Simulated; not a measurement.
Redistribution: C4H10 + C2H6S → C4H10S + C2H6

Species: C4H10 (isobutane) `CC(C)C`, singlet; C2H6S `CCS`, singlet; C4H10S (2-methyl-2-propanethiol) `CC(C)(C)S`, singlet; C2H6 (ethane) `CC`, singlet. The partners trade H for SH; both sit on C, so the bond types are kept.

Shapes, held fixed at every level: PBE0-D4/def2-TZVP. Flexible molecules stand in one conformer, not always the lowest. Programs: an electronic-structure code. The zero-point and thermal change to 298 K, harmonic and unscaled (PBE0-D4/def2-TZVP), is -1.7 kJ/mol.

**What was measured.** Tabulated heats of formation (Active Thermochemical Tables, CRC Handbook of Chemistry and Physics): C4H10 -135.4 (ATcT); C2H6S -46.1 (CRC); C4H10S -109.6 (CRC); C2H6 -83.8 (ATcT) kJ/mol, which give ΔH(298 K) = -11.9 kJ/mol.

| level | kind | ΔH (kJ/mol) | computed − measured | core time (all species) |
| --- | --- | --- | --- | --- |
| SPW92/def2-TZVPP | LDA | -12.9 | -1.0 | 18 s |
| BHLYP-D4/def2-TZVPP | global hybrid | -9.3 | +2.6 | 32 s |
| PBE0-D4/def2-TZVPP | global hybrid | -9.6 | +2.4 | 31 s |
| r2SCAN0-D4/def2-TZVPP | global hybrid | -10.5 | +1.4 | 41 s |
| wB97X-V/def2-TZVPP | range-separated hybrid | -10.1 | +1.8 | 71 s |
| MP2/def2-TZVPP | perturbation theory | -17.7 | -5.8 | – |
| CCSD/def2-TZVPP | coupled cluster or CI | -10.4 | +1.5 | – |
| CCSD(T)/CBS estimate | coupled cluster or CI | -13.3 | -1.4 | 39 min |

Nearest: SPW92/def2-TZVPP (-1.0); farthest: MP2/def2-TZVPP (-5.8). 8 of 8 levels lie within 10 kJ/mol. The CBS estimate extrapolates MP2 from def2-TZVPP and def2-QZVPP and adds CCSD(T) − MP2 in the triple-zeta set, cores frozen. Core time is wall time times threads, on shared x86 and Arm servers, and rough.

Run times: 28 of the runs behind this (inputs of 8 to 15 atoms) took 0.35 s to 5.2 min of wall time each (median 2.9 s), on 2 to 4 threads of various Intel Xeon processors (where recorded). Of these: PBE0-D4/def2-TZVPP single point (4 runs), 0.65 to 4.3 s each; PBE0-D4/def2-TZVP vibrational analysis (4 runs), 20 s to 5.1 min each. Each time covers all that its run computed. Some hosts were shared with other jobs. The program was a development build.
